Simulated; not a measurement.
# CH2N (quartet): trial inputs and their diagnosis at angle C2–N1–H3 = 160.1°

3 inputs are run for CH2N (quartet) as typed; the log has to tell whether the result can be used and what must change.

Method: the settings change from run to run; program: unnamed code, Gaussian basis.

## (1) What is computed

The geometry derives from a PBE0/def2-TZVP stationary point (not a proven minimum). One angle is set to the value named; bond lengths are kept.

4 atoms, charge 0, spin multiplicity 4.

Atoms are counted from 1 here; the program's logs count them from 0.

Bond lengths: N1–C2 1.434 Å, N1–H3 1.028 Å, C2–H4 1.090 Å. Angles: C2–N1–H3 160.1°, N1–C2–H4 121.0°.

## (2) Attempt 1

Input file in.yaml:

```yaml
crystal:
  periodic: [false, false, false]
  atoms:
    - {symbol: N, position_ang: [-0.088664, 0.169457, 0.623472]}
    - {symbol: C, position_ang: [0.179625, -0.202915, -0.734880]}
    - {symbol: H, position_ang: [-0.325635, 0.750664, 1.437728]}
    - {symbol: H, position_ang: [-0.582684, -0.687553, -1.344827]}
basis:
  gaussian: {orbitals: def2-mTZVP}
magnetization: {spin_polarized: false, initial_magnetization: 11}
correlation: {method: ccsd_t, electrons: outside_noble_gas, diis_vectors: 12}
scf: {lower_state_search: off}
output: {forces: true}
```

The run is started by

```console
> dft run in.yaml --threads 1 --pin off --events-out ev --progress --plain --max-ram 2393MiB
```

The log of the run (excerpt; [...] marks lines left out):

```text
Functional definition: HF
  name "HF"
  cite "Fock, Z. Phys. 61, 126 (1930) doi:10.1007/BF01340294"
  parent pbe
[...]
404 factors; integrals over basis functions are off by at most 9.9e-4 eV
[...]
a density is far from that of the atoms, so the factors are made again for it
425 factors; integrals over basis functions are off by at most 9.7e-4 eV
[...]
mean field -2483.05294329 eV, -91.2505125923 hartree, gradient 2.9e-6 eV, S^2 35.750000; 1 other end points of the search recorded, 0 dependent functions left out
2 core orbitals not correlated: weight in the atoms' cores, before any rotation towards them, 1.000 or more for the frozen orbitals, at most 0.000 for the correlated occupied ones
reference -2483.05294329 eV, -91.2505125923 hartree; 11, 0 occupied and 31, 42 virtual orbitals, 425 factors
second order -1.70463896 eV of doubles, -0.00000030 eV of singles
cycle   1  -1.97865271 eV  change   -2.7e-1 eV  update   2.8e-2
[...]
cycle  10  -2.04842229 eV  change    6.1e-7 eV  update   1.1e-6
perturbative correction -0.01479585 eV, -0.0005437375 hartree
[...]
Total energy: -2485.11616143 eV, -91.3263344603 hartree
Atom 0 at    -0.088664     0.169457     0.623472 Å, force    -0.180818    -2.358153    14.060898 eV/Å
Atom 1 at     0.179625    -0.202915    -0.734880 Å, force    17.212530    -3.020618   -23.737497 eV/Å
Atom 2 at    -0.325635     0.750664     1.437728 Å, force    -5.785349    12.969956    20.205164 eV/Å
Atom 3 at    -0.582684    -0.687553    -1.344827 Å, force   -11.246362    -7.591184   -10.528565 eV/Å
Dipole moment:     0.331069     0.127615     0.410931 e Å
Checks for a lower state left out: starts, cluster_reference, orbital_swaps, neighbouring_geometries, increment
```

It took 2.5 s on 1 thread of Arm Neoverse V1, shared host.

**Diagnosis.** The run converged, which proves nothing about the input. Far too many unpaired electrons are asked for. Its energy belongs to the state of multiplicity 12, not to the quartet that was meant. Cure: set initial_magnetization to that of the wanted state.

## (3) Attempt 2

Input file in.yaml:

```yaml
crystal:
  periodic: [false, false, false]
  atoms:
    - {symbol: N, position_ang: [-0.088664, 0.169457, 0.623472]}
    - {symbol: C, position_ang: [0.179625, -0.202915, -0.734880]}
    - {symbol: H, position_ang: [-0.325635, 0.750664, 1.437728]}
    - {symbol: H, position_ang: [-0.582684, -0.687553, -1.344827]}
basis:
  gaussian: {orbitals: cc-pVTZ-DK}
magnetization: {spin_polarized: false, initial_magnetization: 3}
correlation: {active_space: {window: {electrons: 5, orbitals: 5}, places: [1, 2]}}
accuracy: high
```

Launched as before.

The log of the run:

```text
Error: invalid value for `correlation.active_space`: name one of window, places and ras
```

It took 0.03 s on 1 thread of Arm Neoverse V1, shared host.

What is wrong: The run was refused. The active space is defined twice. Cure: keep one definition.

## (4) Attempt 3

Input file in.yaml:

```yaml
crystal:
  periodic: [false, false, false]
  atoms:
    - {symbol: N, position_ang: [-0.088664, 0.169457, 0.623472]}
    - {symbol: C, position_ang: [0.179625, -0.202915, -0.734880]}
    - {symbol: H, position_ang: [-0.325635, 0.750664, 1.437728]}
    - {symbol: H, position_ang: [-0.582684, -0.687553, -1.344827]}
basis:
  gaussian: {orbitals: def2-mTZVP}
magnetization: {spin_polarized: true, initial_magnetization: 4}
hamiltonian: {xc: {name: PBE}}
correlation: {method: ccsd_t, electrons: outside_noble_gas, diis_vectors: 2}
```

The command is unchanged.

The log of the run:

```text
Error: a molecule whose nuclei and cores have a total charge of 15 cannot have a net charge of 0 together with 4 unpaired electrons
```

Run time: 0.03 s. Hardware: 1 thread of Arm Neoverse V1, shared host.

What is wrong: The run was refused. The number of unpaired electrons doesn't fit the electron count. To mend it, make charge and initial_magnetization agree.

## (5) Summary

```csv
attempt,level,ended,cause,time
1,CCSD(T) on ROHF/def2-mTZVP,converged,far too many unpaired electrons are asked for,2.5 s
2,"CASSCF(5,5)/cc-pVTZ-DK",refused,the active space is defined twice,0.03 s
3,CCSD(T)/def2-mTZVP,refused,the number of unpaired electrons doesn't fit the electron count,0.03 s
```

1 converged, 2 refused. The input that converges on a wrong geometry or spin is the dangerous one: no error points at it, so geometry and ⟨S²⟩ have to be checked.
